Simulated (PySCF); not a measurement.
**Cl2⁺: basis, grid and Hamiltonian**

The method stays; parts of the set-up, such as the basis or the Hamiltonian, are changed.

Program: PySCF 2.14.0. Level of theory: method and basis as typed in the scripts. These are calculated values, not measurements.

1 further run of the same task is left out (it didn't finish).

**1. The starting structure**

Cl2⁺: 2 atoms, charge 1, spin multiplicity 2.

Bond lengths: Cl1–Cl2 1.836 Å.

**2. The base run**

File input.py:

```python
from pyscf import gto, dft

mol = gto.M(
    atom='Cl 0 0 0; Cl 0 0 1.836',
    basis='sto-3g',
    charge=1,
    spin=1,
    verbose=4,
)
mf = dft.ROKS(mol, xc='pw6b95')
mf.kernel()
mf.analyze()
print('orbital energies (hartree):', mf.mo_energy[..., max(0, mol.nelec[1]-3):mol.nelec[0]+3].round(4))
```

On the command line:

```console
OMP_NUM_THREADS=1 python input.py
```

Its log is not repeated here.

It gives: E(SCF) = -910.587941 Eh, 4 cycles.

The bond length is a typed value, not an optimised one. The dipole of an ion depends on the origin.

**3. Cartesian functions on**

Run 1 changes Cartesian functions: off → on.

Edit input.py of step 2 so:

```diff
@@ -7,2 +7,3 @@
     spin=1,
+    cart=True,
     verbose=4,
```

On the command line:

```console
OMP_NUM_THREADS=1 python input.py
```

Standard output:

```text
PySCF version 2.14.0

[INPUT] verbose = 4
[INPUT] num. atoms = 2
[INPUT] num. electrons = 33
[INPUT] charge = 1
[INPUT] spin (= nelec alpha-beta = 2S) = 1
[INPUT] symmetry False subgroup None
[INPUT] Mole.unit = angstrom
[INPUT] Cartesian GTO integrals (6d 10f)
[INPUT] Symbol           X                Y                Z      unit          X                Y                Z       unit  Magmom
[INPUT]  1 Cl     0.000000000000   0.000000000000   0.000000000000 AA    0.000000000000   0.000000000000   0.000000000000 Bohr   0.0
[INPUT]  2 Cl     0.000000000000   0.000000000000   1.836000000000 AA    0.000000000000   0.000000000000   3.469537164701 Bohr   0.0

nuclear repulsion = 83.29641283
number of shells = 10
number of NR pGTOs = 54
number of NR cGTOs = 18
basis = sto-3g
ecp = {}

******** <class 'pyscf.dft.roks.ROKS'> ********
method = ROKS
initial guess = minao
damping factor = 0
level_shift factor = 0
DIIS = <class 'pyscf.scf.diis.CDIIS'>
diis_start_cycle = 1
diis_space = 8
diis_damp = 0
SCF conv_tol = 1e-09
SCF conv_tol_grad = None
SCF max_cycles = 50
direct_scf = True
direct_scf_tol = 1e-13
num. doubly occ = 16  num. singly occ = 1
XC library pyscf.dft.libxc version 7.0.0
    S. Lehtola, C. Steigemann, M. J.T. Oliveira, and M. A.L. Marques.,  SoftwareX 7, 1–5 (2018)
XC functionals = pw6b95
    Y. Zhao and D. G. Truhlar.,  J. Phys. Chem. A 109, 5656 (2005)
radial grids:
    Treutler-Ahlrichs [JCP 102, 346 (1995); DOI:10.1063/1.469408] (M4) radial grids

becke partition: Becke, JCP 88, 2547 (1988); DOI:10.1063/1.454033
pruning grids: <function nwchem_prune>
grids dens level: 3
symmetrized grids: False
atomic radii adjust function: <function treutler_atomic_radii_adjust>
small_rho_cutoff = 0
Set gradient conv threshold to 3.16228e-05
tot grids = 37760
init E= -910.787994394134
  HOMO = -0.341273182178497  LUMO = -0.0876450029013005  gap/eV = 6.90157
cycle= 1 E= -910.575404502905  delta_E= 0.213  |g|= 0.141  |ddm|= 1.76
  HOMO = -0.622157516929929  LUMO = -0.390823176344458  gap/eV = 6.29493
cycle= 2 E= -910.587759214108  delta_E= -0.0124  |g|= 0.0176  |ddm|= 0.385
  HOMO = -0.613437207630853  LUMO = -0.380949750101705  gap/eV = 6.32631
cycle= 3 E= -910.58794099874  delta_E= -0.000182  |g|= 5.38e-05  |ddm|= 0.0417
  HOMO = -0.613463823654717  LUMO = -0.380914935544288  gap/eV = 6.32798
cycle= 4 E= -910.587940999395  delta_E= -6.55e-10  |g|= 8.39e-07  |ddm|= 7.31e-05
  HOMO = -0.613463207419435  LUMO = -0.380915053987051  gap/eV = 6.32796
Extra cycle  E= -910.587940999395  delta_E= -3.41e-13  |g|= 9.93e-08  |ddm|= 2.3e-06
converged SCF energy = -910.587940999395
**** SCF Summaries ****
Total Energy =                        -910.587940999395300
Nuclear Repulsion Energy =              83.296412830000008
One-electron Energy =                -1408.299596512459857
Two-electron Energy =                  414.415242683064548
Two-electron Coulomb Energy =          470.854427300547798
DFT Exchange-Correlation Energy =      -56.439184617483221
HOMO-LUMO gap [eV] =                     6.327957571286798
**** MO energy ****
                Roothaan           | alpha              | beta
MO #1   energy= -101.475100838802  | -101.476422837368  | -101.473778840236  occ= 2
MO #2   energy= -101.475030517833  | -101.476351993435  | -101.473709042232  occ= 2
MO #3   energy= -9.96044313122486  | -9.96216299043479  | -9.95872327201489  occ= 2
MO #4   energy= -9.95769112031891  | -9.95937935871167  | -9.95600288192615  occ= 2
MO #5   energy= -7.7086908282751   | -7.70961151853748  | -7.7077701380127   occ= 2
MO #6   energy= -7.70667566315094  | -7.70758549215062  | -7.70576583415127  occ= 2
MO #7   energy= -7.69483889210238  | -7.70047905196719  | -7.68919873223575  occ= 2
MO #8   energy= -7.69361601233639  | -7.69925293262542  | -7.68797909204737  occ= 2
MO #9   energy= -7.68598409812939  | -7.68685264481707  | -7.68511555144171  occ= 2
MO #10  energy= -7.68479234596802  | -7.68565603730743  | -7.6839286546286   occ= 2
MO #11  energy= -1.37728128603925  | -1.3868713419972   | -1.3676912300813   occ= 2
MO #12  energy= -1.08969385155958  | -1.10561733676991  | -1.07377036634925  occ= 2
MO #13  energy= -0.830706397540171 | -0.838110956225388 | -0.823301838854964 occ= 2
MO #14  energy= -0.791752672007559 | -0.822359753787905 | -0.761145590227209 occ= 2
MO #15  energy= -0.785148397106344 | -0.790128308276545 | -0.780168485936129 occ= 2
MO #16  energy= -0.64224398287067  | -0.647921231371129 | -0.636566734370197 occ= 2
MO #17  energy= -0.613463207419435 | -0.681986280141807 | -0.544940134698892 occ= 1
MO #18  energy= -0.380915053987051 | -0.387933474922664 | -0.373896633051436 occ= 0
 ** Mulliken pop on meta-lowdin orthogonal AOs  **
 ** Mulliken pop  **
pop of  0 Cl 1s           2.00000
pop of  0 Cl 2s           1.99988
pop of  0 Cl 3s           1.95277
pop of  0 Cl 2px          1.99993
pop of  0 Cl 2py          2.00000
pop of  0 Cl 2pz          1.99956
pop of  0 Cl 3px          1.50068
pop of  0 Cl 3py          1.99939
pop of  0 Cl 3pz          1.04780
pop of  1 Cl 1s           2.00000
pop of  1 Cl 2s           1.99988
pop of  1 Cl 3s           1.95277
pop of  1 Cl 2px          1.99993
pop of  1 Cl 2py          2.00000
pop of  1 Cl 2pz          1.99956
pop of  1 Cl 3px          1.50068
pop of  1 Cl 3py          1.99939
pop of  1 Cl 3pz          1.04780
 ** Mulliken atomic charges  **
charge of    0Cl =      0.50000
charge of    1Cl =      0.50000

WARN: System has nonzero charge 1; the dipole moment is origin-dependent.
Location of origin: [0. 0. 0.]

Dipole moment(X, Y, Z, Debye):  0.00000, -0.00000,  4.40934
orbital energies (hartree): [-0.7918 -0.7851 -0.6422 -0.6135 -0.3809]
```

Run time: 1 s. Hardware: 1 thread of Intel Xeon 6975P-C, shared host; peak memory 0.15 GiB.

Result: E(SCF) = -910.587941 Eh (no change), 4 cycles.

**4. Cc-pvdz-dk (X2C on)**

Run 2 changes basis set: sto-3g → cc-pvdz-dk; spin-free X2C: off → on.

Edit input.py of step 2 so:

```diff
@@ -4,3 +4,3 @@
     atom='Cl 0 0 0; Cl 0 0 1.836',
-    basis='sto-3g',
+    basis='cc-pvdz-dk',
     charge=1,
@@ -10,2 +10,3 @@
 mf = dft.ROKS(mol, xc='pw6b95')
+mf = mf.sfx2c1e()
 mf.kernel()
```

On the command line:

```console
OMP_NUM_THREADS=1 python input.py
```

Standard output:

```text
[... 15 set-up lines left out, the same as in an earlier log ...]
number of NR pGTOs = 82
number of NR cGTOs = 36
basis = cc-pvdz-dk
[... 2 set-up lines left out, the same as in an earlier log ...]
******** <class 'pyscf.x2c.sfx2c1e.sfX2C1eROKS'> ********
method = sfX2C1eROKS
[... 27 set-up lines left out, the same as in an earlier log ...]
******** <class 'pyscf.x2c.sfx2c1e.SpinFreeX2CHelper'> ********
approx = 1e
xuncontract = 1
[... 2 set-up lines left out, the same as in an earlier log ...]
init E= -924.286979720986
  HOMO = -0.311546030300575  LUMO = -0.108012108977287  gap/eV = 5.53844
cycle= 1 E= -923.465664440412  delta_E= 0.821  |g|= 0.297  |ddm|= 1.14
  HOMO = -0.633391977758725  LUMO = -0.41226043310518  gap/eV = 6.01730
cycle= 2 E= -923.479347507791  delta_E= -0.0137  |g|= 0.218  |ddm|= 0.375
  HOMO = -0.587103803567382  LUMO = -0.36228443151475  gap/eV = 6.11765
cycle= 3 E= -923.492726520589  delta_E= -0.0134  |g|= 0.0181  |ddm|= 0.142
  HOMO = -0.582900857665339  LUMO = -0.357810683884712  gap/eV = 6.12502
cycle= 4 E= -923.492816115006  delta_E= -8.96e-05  |g|= 0.00296  |ddm|= 0.0152
  HOMO = -0.583259491769406  LUMO = -0.358088125920534  gap/eV = 6.12722
cycle= 5 E= -923.492818373024  delta_E= -2.26e-06  |g|= 6.14e-05  |ddm|= 0.00187
  HOMO = -0.583265589787861  LUMO = -0.358089140165778  gap/eV = 6.12736
cycle= 6 E= -923.492818374813  delta_E= -1.79e-09  |g|= 3.39e-06  |ddm|= 6.29e-05
  HOMO = -0.583264963520757  LUMO = -0.358088205288179  gap/eV = 6.12737
cycle= 7 E= -923.492818374819  delta_E= -6.48e-12  |g|= 3.11e-07  |ddm|= 5.75e-06
  HOMO = -0.583265010917403  LUMO = -0.358088239234934  gap/eV = 6.12737
Extra cycle  E= -923.49281837482  delta_E= -7.96e-13  |g|= 2.9e-07  |ddm|= 4.32e-06
converged SCF energy = -923.49281837482
**** SCF Summaries ****
Total Energy =                        -923.492818374819876
Nuclear Repulsion Energy =              83.296412830000008
One-electron Energy =                -1428.682497158513343
Two-electron Energy =                  421.893265953693458
Two-electron Coulomb Energy =          479.104834300193431
DFT Exchange-Correlation Energy =      -57.211568346499988
HOMO-LUMO gap [eV] =                     6.127372056989064
**** MO energy ****
                Roothaan           | alpha              | beta
MO #1   energy= -102.703561938392  | -102.705475060891  | -102.701648815892  occ= 2
MO #2   energy= -102.703561228638  | -102.70547464283   | -102.701647814446  occ= 2
MO #3   energy= -10.033356613355   | -10.0350657857498  | -10.0316474409601  occ= 2
MO #4   energy= -10.033346037445   | -10.0350670408465  | -10.0316250340436  occ= 2
MO #5   energy= -7.70698767572699  | -7.7079891945502   | -7.70598615690381  occ= 2
MO #6   energy= -7.70655866808373  | -7.70756198902748  | -7.70555534713999  occ= 2
MO #7   energy= -7.69916887269023  | -7.70575266992404  | -7.69258507545643  occ= 2
MO #8   energy= -7.69913645330242  | -7.70572339324571  | -7.6925495133606   occ= 2
MO #9   energy= -7.69076447919493  | -7.69173765451716  | -7.68979130387271  occ= 2
MO #10  energy= -7.69073440964398  | -7.69170824751221  | -7.68976057177575  occ= 2
MO #11  energy= -1.34583059839495  | -1.35557203419349  | -1.33608916259641  occ= 2
MO #12  energy= -1.10304085723576  | -1.11909879678849  | -1.08698291768302  occ= 2
MO #13  energy= -0.81914932508316  | -0.826639898704003 | -0.811658751462309 occ= 2
MO #14  energy= -0.761507023930071 | -0.78965164098169  | -0.733362406878457 occ= 2
MO #15  energy= -0.756974017202717 | -0.761486105137082 | -0.752461929268348 occ= 2
MO #16  energy= -0.614896649840675 | -0.620292435958422 | -0.609500863721846 occ= 2
MO #17  energy= -0.583265010917403 | -0.650667764895696 | -0.515862256054591 occ= 1
MO #18  energy= -0.358088239234934 | -0.364562540042552 | -0.351613938427318 occ= 0
MO #19  energy= 0.079317080509919  | 0.0748594154736767 | 0.08377474554616   occ= 0
MO #20  energy= 0.187691912392773  | 0.172857683245921  | 0.202526141539626  occ= 0
MO #21  energy= 0.199078119024168  | 0.195861471155485  | 0.202294766892851  occ= 0
MO #22  energy= 0.225392343451511  | 0.22275577660688   | 0.228028910296138  occ= 0
MO #23  energy= 0.244527086894632  | 0.234286133187992  | 0.254768040601279  occ= 0
MO #24  energy= 0.254984675668778  | 0.252955007650886  | 0.257014343686672  occ= 0
MO #25  energy= 0.285913480920879  | 0.281524858646101  | 0.290302103195655  occ= 0
MO #26  energy= 0.293622094761945  | 0.282512911266231  | 0.304731277194     occ= 0
MO #27  energy= 0.302525961761752  | 0.30029770868271   | 0.304754214840759  occ= 0
MO #28  energy= 0.340523140526865  | 0.327320851506569  | 0.35372542954716   occ= 0
MO #29  energy= 0.340781319745734  | 0.327736421702641  | 0.35382621778883   occ= 0
MO #30  energy= 0.432298843592385  | 0.417216442469611  | 0.447381244715158  occ= 0
MO #31  energy= 0.43234577089524   | 0.417548671440434  | 0.447142870350045  occ= 0
MO #32  energy= 0.500471729308647  | 0.494748605558811  | 0.506194853058493  occ= 0
MO #33  energy= 0.595047702848847  | 0.589585541202489  | 0.600509864495204  occ= 0
MO #34  energy= 0.654196270744493  | 0.640540467539472  | 0.667852074129062  occ= 0
MO #35  energy= 0.667340916270175  | 0.664018834012735  | 0.670662998527616  occ= 0
MO #36  energy= 1.11449581195359   | 1.10830331232831   | 1.1206883115789    occ= 0
 ** Mulliken pop on meta-lowdin orthogonal AOs  **
 ** Mulliken pop  **
pop of  0 Cl 1s           2.00000
pop of  0 Cl 2s           1.99991
pop of  0 Cl 3s           1.90447
pop of  0 Cl 4s           0.00402
pop of  0 Cl 2px          1.99998
pop of  0 Cl 2py          1.99999
pop of  0 Cl 2pz          1.99996
pop of  0 Cl 3px          1.53387
pop of  0 Cl 3py          1.93443
pop of  0 Cl 3pz          1.05629
pop of  0 Cl 4px          0.00639
pop of  0 Cl 4py          0.00694
pop of  0 Cl 4pz          0.01855
pop of  0 Cl 3dxy         0.00003
pop of  0 Cl 3dyz         0.00879
pop of  0 Cl 3dz^2        0.01672
pop of  0 Cl 3dxz         0.00962
pop of  0 Cl 3dx2-y2      0.00005
pop of  1 Cl 1s           2.00000
pop of  1 Cl 2s           1.99991
pop of  1 Cl 3s           1.90447
pop of  1 Cl 4s           0.00402
pop of  1 Cl 2px          1.99998
pop of  1 Cl 2py          1.99999
pop of  1 Cl 2pz          1.99996
pop of  1 Cl 3px          1.53387
pop of  1 Cl 3py          1.93443
pop of  1 Cl 3pz          1.05629
pop of  1 Cl 4px          0.00639
pop of  1 Cl 4py          0.00694
pop of  1 Cl 4pz          0.01855
pop of  1 Cl 3dxy         0.00003
pop of  1 Cl 3dyz         0.00879
pop of  1 Cl 3dz^2        0.01672
pop of  1 Cl 3dxz         0.00962
pop of  1 Cl 3dx2-y2      0.00005
 ** Mulliken atomic charges  **
charge of    0Cl =      0.50000
charge of    1Cl =      0.50000
Dipole moment(X, Y, Z, Debye):  0.00000, -0.00000,  4.40934
orbital energies (hartree): [-0.7615 -0.757  -0.6149 -0.5833 -0.3581  0.0793  0.1877]
```

It took 1.9 s on 1 thread of Intel Xeon 6975P-C, shared host.

Result: E(SCF) = -923.492818 Eh, 7 cycles.

**5. Spin-free X2C on**

Run 3 changes spin-free X2C: off → on.

Edit input.py of step 2 so:

```diff
@@ -10,2 +10,3 @@
 mf = dft.ROKS(mol, xc='pw6b95')
+mf = mf.sfx2c1e()
 mf.kernel()
```

On the command line:

```console
OMP_NUM_THREADS=1 python input.py
```

Standard output:

```text
[... 54 set-up lines left out, the same as in an earlier log ...]
init E= -912.944700612396
  HOMO = -0.343246778474424  LUMO = -0.0911822024206874  gap/eV = 6.85903
cycle= 1 E= -912.73271742523  delta_E= 0.212  |g|= 0.141  |ddm|= 1.76
  HOMO = -0.62377691118731  LUMO = -0.393558024912089  gap/eV = 6.26457
cycle= 2 E= -912.744967696484  delta_E= -0.0123  |g|= 0.0176  |ddm|= 0.382
  HOMO = -0.615097975961046  LUMO = -0.383797205576778  gap/eV = 6.29401
cycle= 3 E= -912.745147925561  delta_E= -0.00018  |g|= 5.25e-05  |ddm|= 0.0414
  HOMO = -0.615124989907682  LUMO = -0.383763881181822  gap/eV = 6.29566
cycle= 4 E= -912.745147926206  delta_E= -6.45e-10  |g|= 7.94e-07  |ddm|= 7.29e-05
  HOMO = -0.615124405415527  LUMO = -0.383764004470368  gap/eV = 6.29564
Extra cycle  E= -912.745147926207  delta_E= -1.36e-12  |g|= 1.36e-07  |ddm|= 6.62e-06
converged SCF energy = -912.745147926207
**** SCF Summaries ****
Total Energy =                        -912.745147926207210
Nuclear Repulsion Energy =              83.296412830000008
One-electron Energy =                -1410.487052002079508
Two-electron Energy =                  414.445491245872290
Two-electron Coulomb Energy =          470.887559508159313
DFT Exchange-Correlation Energy =      -56.442068262287009
HOMO-LUMO gap [eV] =                     6.295637179860707
**** MO energy ****
                Roothaan           | alpha              | beta
MO #1   energy= -101.824064074594  | -101.825373317629  | -101.822754831559  occ= 2
MO #2   energy= -101.824024892354  | -101.825333695289  | -101.822716089419  occ= 2
MO #3   energy= -10.0693817802241  | -10.0710848684969  | -10.0676786919513  occ= 2
MO #4   energy= -10.0670279046071  | -10.0687021245661  | -10.0653536846481  occ= 2
MO #5   energy= -7.72983046513103  | -7.73074431979202  | -7.72891661047001  occ= 2
MO #6   energy= -7.72794320678034  | -7.72884648147608  | -7.72703993208463  occ= 2
MO #7   energy= -7.71600711623136  | -7.72160013532798  | -7.71041409713403  occ= 2
MO #8   energy= -7.71484316017309  | -7.72043290638187  | -7.70925341396431  occ= 2
MO #9   energy= -7.70714973152243  | -7.70801158517763  | -7.70628787786724  occ= 2
MO #10  energy= -7.70601596324537  | -7.70687308773727  | -7.70515883875348  occ= 2
MO #11  energy= -1.38202699930342  | -1.39165290849604  | -1.3724010901108   occ= 2
MO #12  energy= -1.09678908092356  | -1.11273725482686  | -1.08084090702024  occ= 2
MO #13  energy= -0.833181572111464 | -0.840560630876752 | -0.82580251334618  occ= 2
MO #14  energy= -0.793022694219433 | -0.823628340427623 | -0.762417048011245 occ= 2
MO #15  energy= -0.786404638323029 | -0.79138598060883  | -0.78142329603723  occ= 2
MO #16  energy= -0.643889573740134 | -0.649568736906584 | -0.638210410573    occ= 2
MO #17  energy= -0.615124405415527 | -0.683645740554458 | -0.546603070277993 occ= 1
MO #18  energy= -0.383764004470368 | -0.390772345798598 | -0.376755663142133 occ= 0
 ** Mulliken pop on meta-lowdin orthogonal AOs  **
 ** Mulliken pop  **
pop of  0 Cl 1s           2.00000
pop of  0 Cl 2s           1.99989
pop of  0 Cl 3s           1.95380
pop of  0 Cl 2px          1.99997
pop of  0 Cl 2py          1.99996
pop of  0 Cl 2pz          1.99960
pop of  0 Cl 3px          1.79062
pop of  0 Cl 3py          1.70944
pop of  0 Cl 3pz          1.04670
pop of  1 Cl 1s           2.00000
pop of  1 Cl 2s           1.99989
pop of  1 Cl 3s           1.95380
pop of  1 Cl 2px          1.99997
pop of  1 Cl 2py          1.99996
pop of  1 Cl 2pz          1.99960
pop of  1 Cl 3px          1.79062
pop of  1 Cl 3py          1.70944
pop of  1 Cl 3pz          1.04670
 ** Mulliken atomic charges  **
charge of    0Cl =      0.50000
charge of    1Cl =      0.50000
Dipole moment(X, Y, Z, Debye):  0.00000, -0.00000,  4.40934
orbital energies (hartree): [-0.793  -0.7864 -0.6439 -0.6151 -0.3838]
```

Run time: 1 s. Hardware: 1 thread of Intel Xeon 6975P-C, shared host.

Outcome: E(SCF) = -912.745148 Eh (-58.7006 eV from the base), 4 cycles.

(Continued in part 2 of 2.)
